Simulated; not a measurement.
# MgHO (doublet): the correlation ladder at scale of all distances = 0.895, 6-31G, part 2 of 2

Gaussian basis; 6-31G, core rule «outside noble gas», up to 6 orbitals frozen. The steps go on from the part before.

## (9) CISDTQ

The input, in.yaml:

```yaml
crystal:
  periodic: [false, false, false]
  atoms:
    - {symbol: O, position_ang: [0.000000, 0.000000, 0.244782]}
    - {symbol: Mg, position_ang: [0.000000, 0.000000, -1.337846]}
    - {symbol: H, position_ang: [0.000000, 0.000000, 1.093063]}
basis:
  gaussian: {orbitals: 6-31G}
magnetization: {spin_polarized: false, initial_magnetization: 1}
correlation: {active_space: {ras: {orbitals: [4, 1, 13], electrons: 9, max_holes: 4, max_particles: 4}, fixed_orbitals: true}}
```

Launch:

```console
dft run in.yaml --threads 1 --pin off --events-out ev --progress --plain --max-ram 2393MiB
```

Standard output:

```text
Functional definition: HF
  name "HF"
  cite "Fock, Z. Phys. 61, 126 (1930) doi:10.1007/BF01340294"
  parent pbe
  exchange = exact_x
  correlation = 0
244 factors; integrals over basis functions are off by at most 4.0e-4 eV
mean field evaluation 1: about -7479.8732 eV, gradient 4.1e1 eV
mean field evaluation 2: about -7479.9020 eV, gradient 4.1e1 eV
mean field evaluation 4: about -7483.4561 eV, gradient 1.3e0 eV
mean field evaluation 8: about -7483.4769 eV, gradient 8.6e-4 eV
mean field -7483.47686048 eV, -275.0127021400 hartree, gradient 7.8e-6 eV, S^2 0.750000; 0 other end points of the search recorded, 0 dependent functions left out
reference -7483.47686048 eV, -275.0127021400 hartree; 11, 10 occupied and 13, 14 virtual orbitals, 244 factors
state -7487.07874319 eV, -275.1450688878 hartree
Total energy: -7487.07874319 eV, -275.1450688878 hartree
```

It took 5.5 s on 1 thread of Arm Neoverse V1, shared host.

From the report: 254,032 determinants.

## (10) CCSDTQ on ROHF

in.yaml: that of step 9 with these lines changed.

```diff
@@ -9,2 +9,2 @@
 magnetization: {spin_polarized: false, initial_magnetization: 1}
-correlation: {active_space: {ras: {orbitals: [4, 1, 13], electrons: 9, max_holes: 4, max_particles: 4}, fixed_orbitals: true}}
+correlation: {method: ccsdtq, electrons: outside_noble_gas}
```

The command is unchanged.

Standard output, shortened:

```text
Functional definition: HF
  name "HF"
  cite "Fock, Z. Phys. 61, 126 (1930) doi:10.1007/BF01340294"
  parent pbe
[...]
440 factors; integrals over basis functions are off by at most 1.9e-7 eV
[...]
mean field -7483.47695750 eV, -275.0127057052 hartree, gradient 7.9e-6 eV, S^2 0.750000; 0 other end points of the search recorded, 0 dependent functions left out
[...]
6 core orbitals not correlated: weight in the atoms' cores, before any rotation towards them, 0.998 or more for the frozen orbitals, at most 0.001 for the correlated occupied ones
reference -7483.47695750 eV, -275.0127057052 hartree; 5, 4 occupied and 13, 14 virtual orbitals, 440 factors
second order -3.43760680 eV of doubles, -0.00256310 eV of singles
cycle   1  -3.40904409 eV  change    3.1e-2 eV  update   6.7e-2
[...]
cycle  17  -3.60865316 eV  change    1.3e-7 eV  update   7.5e-7
Total energy: -7487.08561066 eV, -275.1453212628 hartree
```

It took 32 s on 1 thread of Arm Neoverse V1, shared host; peak memory 0.31 GiB.

From the report: correlation -3.6087 eV; T1 0.019; largest double amplitude 0.05.

## (11) CASSCF and MRCISD+Q, 3 electrons in 3 orbitals

in.yaml: that of step 10 with these lines changed.

```diff
@@ -9,2 +9,2 @@
 magnetization: {spin_polarized: false, initial_magnetization: 1}
-correlation: {method: ccsdtq, electrons: outside_noble_gas}
+correlation: {method: fic_mrcisd_q, electrons: outside_noble_gas, active_space: {window: {electrons: 3, orbitals: 3}}}
```

Same command.

Standard output, shortened:

```text
Functional definition: HF
  name "HF"
  cite "Fock, Z. Phys. 61, 126 (1930) doi:10.1007/BF01340294"
  parent pbe
[...]
244 factors; integrals over basis functions are off by at most 4.0e-4 eV
[...]
mean field -7483.47686048 eV, -275.0127021400 hartree, gradient 7.8e-6 eV, S^2 0.750000; 0 other end points of the search recorded, 0 dependent functions left out
reference -7483.47686048 eV, -275.0127021400 hartree; 11, 10 occupied and 13, 14 virtual orbitals, 244 factors
state -7483.94416072 eV, -275.0298751070 hartree
contracted CI cycle   1: correlation 0.00000000 eV, 0.0000000000 hartree, residual 1.69e1 eV
contracted CI cycle   2: correlation -2.81564633 eV, -0.1034730942 hartree, residual 2.97e0 eV
contracted CI cycle   3: correlation -2.95168219 eV, -0.1084723196 hartree, residual 1.02e0 eV
contracted CI cycle   4: correlation -2.96937517 eV, -0.1091225249 hartree, residual 3.28e-1 eV
contracted CI cycle   5: correlation -2.97117248 eV, -0.1091885748 hartree, residual 1.03e-1 eV
contracted CI cycle   6: correlation -2.97133629 eV, -0.1091945948 hartree, residual 3.00e-2 eV
contracted CI cycle   7: correlation -2.97134930 eV, -0.1091950727 hartree, residual 8.84e-3 eV
contracted CI cycle   8: correlation -2.97135054 eV, -0.1091951182 hartree, residual 2.97e-3 eV
contracted CI cycle   9: correlation -2.97135067 eV, -0.1091951231 hartree, residual 9.14e-4 eV
state -7483.94416072 eV, -275.0298751070 hartree; corrected -7487.03650579 eV, -275.1435166922 hartree
Total energy: -7487.03650579 eV, -275.1435166922 hartree
```

It took 0.48 s on 1 thread of Arm Neoverse V1, shared host.

From the report: 9 determinants; active occupations 1.99, 1.00, 0.01.

## (12) CASSCF and NEVPT2, 3 electrons in 3 orbitals

in.yaml: that of step 11 with these lines changed.

```diff
@@ -9,2 +9,2 @@
 magnetization: {spin_polarized: false, initial_magnetization: 1}
-correlation: {method: fic_mrcisd_q, electrons: outside_noble_gas, active_space: {window: {electrons: 3, orbitals: 3}}}
+correlation: {method: sc_nevpt2, electrons: outside_noble_gas, active_space: {window: {electrons: 3, orbitals: 3}}}
```

Same command.

Standard output:

```text
Functional definition: HF
  name "HF"
  cite "Fock, Z. Phys. 61, 126 (1930) doi:10.1007/BF01340294"
  parent pbe
  exchange = exact_x
  correlation = 0
244 factors; integrals over basis functions are off by at most 4.0e-4 eV
mean field evaluation 1: about -7479.8732 eV, gradient 4.1e1 eV
mean field evaluation 2: about -7479.9020 eV, gradient 4.1e1 eV
mean field evaluation 4: about -7483.4561 eV, gradient 1.3e0 eV
mean field evaluation 8: about -7483.4769 eV, gradient 8.6e-4 eV
mean field -7483.47686048 eV, -275.0127021400 hartree, gradient 7.8e-6 eV, S^2 0.750000; 0 other end points of the search recorded, 0 dependent functions left out
reference -7483.47686048 eV, -275.0127021400 hartree; 11, 10 occupied and 13, 14 virtual orbitals, 244 factors
state -7483.94416072 eV, -275.0298751070 hartree
state -7483.94416072 eV, -275.0298751070 hartree; corrected -7486.95602590 eV, -275.1405591108 hartree
Total energy: -7486.95602590 eV, -275.1405591108 hartree
```

Run time: 0.33 s. Hardware: 1 thread of Arm Neoverse V1, shared host.

From the report: 9 determinants; active occupations 1.99, 1.00, 0.01.

## (13) Full CI

in.yaml: that of step 12 with these lines changed.

```diff
@@ -9,2 +9,2 @@
 magnetization: {spin_polarized: false, initial_magnetization: 1}
-correlation: {method: sc_nevpt2, electrons: outside_noble_gas, active_space: {window: {electrons: 3, orbitals: 3}}}
+correlation: {method: fci, electrons: outside_noble_gas}
```

Same command.

Standard output:

```text
Functional definition: HF
  name "HF"
  cite "Fock, Z. Phys. 61, 126 (1930) doi:10.1007/BF01340294"
  parent pbe
  exchange = exact_x
  correlation = 0
440 factors; integrals over basis functions are off by at most 1.9e-7 eV
mean field evaluation 1: about -7479.8732 eV, gradient 4.1e1 eV
mean field evaluation 2: about -7479.9021 eV, gradient 4.1e1 eV
mean field evaluation 4: about -7483.4562 eV, gradient 1.3e0 eV
mean field evaluation 8: about -7483.4770 eV, gradient 8.6e-4 eV
mean field -7483.47695750 eV, -275.0127057052 hartree, gradient 7.9e-6 eV, S^2 0.750000; 0 other end points of the search recorded, 0 dependent functions left out
mean field evaluation 16: about -7483.4722 eV, gradient 5.9e-1 eV
6 core orbitals not correlated: weight in the atoms' cores, before any rotation towards them, 0.998 or more for the frozen orbitals, at most 0.001 for the correlated occupied ones
reference -7483.47695750 eV, -275.0127057052 hartree; 5, 4 occupied and 13, 14 virtual orbitals, 440 factors
state -7487.08556281 eV, -275.1453195044 hartree
Total energy: -7487.08556281 eV, -275.1453195044 hartree
```

Run time: 67 s. Hardware: 1 thread of Arm Neoverse V1, shared host; peak memory 0.75 GiB.

From the report: 6,551,776 determinants, symmetry A1.

## (14) How many determinants matter

Natural occupations of the FCI state about the gap (report; correlated orbitals 1 to 10): 1.987, 1.975, 1.972, 1.972, 0.998, 0.025, 0.025, 0.021, 0.015, 0.003. The count of effectively unpaired electrons, Σ n²(2 − n)², is 1.02; a single determinant of this spin has 1.

## (15) The ladder

The yardstick is full CI for this spin, exact in this basis with these frozen cores. Rows without a time come out of other runs: HF, MP2 and CCSD of CCSD(T), CCSDT of CCSDT(Q), CASSCF and MRCISD of the multireference runs. The times of RCCSD(T), UCCSD(T) include forces.

Differences are taken before rounding.

```
       method  energy from the lowest RHF (kcal/mol)  from FCI (kcal/mol)    time
          RHF                                   0.00               +83.22        
          UHF                                  -0.12               +83.10        
         RMP2                                 -79.33                +3.89        
         UMP2                                 -79.44                +3.78        
        RCCSD                                 -81.91                +1.31        
        UCCSD                                 -81.92                +1.30        
     RCCSD(T)                                 -82.83                +0.38  0.54 s
     UCCSD(T)                                 -82.85                +0.37   0.6 s
      BCCD(T)                                 -82.87                +0.35  0.51 s
       RCCSDT                                 -82.97                +0.25        
       UCCSDT                                 -82.98                +0.24        
    RCCSDT(Q)                                 -83.23                -0.01   3.4 s
    UCCSDT(Q)                                 -83.27                -0.05     3 s
      RCCSDTQ                                 -83.22                 0.00    32 s
  CASSCF pair                                 -10.78               +72.44        
  NEVPT2 pair                                 -80.23                +2.99  0.33 s
  MRCISD pair                                 -79.30                +3.92        
MRCISD+Q pair                                 -82.09                +1.13  0.48 s
          FCI                                 -83.22                    0    67 s
```

Among the levels timed on like hardware and quicker than the yardstick, those that no quicker one beats, quickest first: NEVPT2 pair (0.33 s, +2.99 kcal/mol); MRCISD+Q pair (0.48 s, +1.13 kcal/mol); BCCD(T) (0.51 s, +0.35 kcal/mol); UCCSDT(Q) (3 s, -0.05 kcal/mol); RCCSDT(Q) (3.4 s, -0.01 kcal/mol); RCCSDTQ (32 s, 0.00 kcal/mol). 

Not comparable, so not listed: CISD; CISDTQ (they don't share determinant, frozen orbitals or solution with the rows shown, or repeat one).

## (16) Results

The summary covers parts 1 to 2.

```
                         quantity                                                                       value
         FCI below the RHF energy                                                                  -3.6087 eV
                    RMP2 from FCI                                                              +3.89 kcal/mol
                    UMP2 from FCI                                                              +3.78 kcal/mol
                   RCCSD from FCI                                                              +1.31 kcal/mol
                RCCSD(T) from FCI                                                              +0.38 kcal/mol
                UCCSD(T) from FCI                                                              +0.37 kcal/mol
               RCCSDT(Q) from FCI                                                              -0.01 kcal/mol
               UCCSDT(Q) from FCI                                                              -0.05 kcal/mol
             NEVPT2 pair from FCI                                                              +2.99 kcal/mol
           MRCISD+Q pair from FCI                                                              +1.13 kcal/mol
levels within 1 kcal/mol (43 meV)  RCCSD(T), UCCSD(T), BCCD(T), RCCSDT, UCCSDT, RCCSDT(Q), UCCSDT(Q), RCCSDTQ
                    T1 diagnostic                                                                       0.020
   effectively unpaired electrons                                                                        1.02
```

**Reading.** RCCSD(T) misses by +0.38 kcal/mol, 0.5 % of the correlation energy. UCCSDT(Q) falls below full CI: unrestricted runs freeze a spin-polarised core, another one than full CI's, and coupled cluster isn't variational. One determinant dominates. Of the multireference levels listed MRCISD+Q pair comes nearest in total energy (+1.13 kcal/mol), which doesn't show that its space is the better one. These misses are within one basis, not against nature; the frozen cores of restricted and unrestricted runs differ, which can shift their rows.
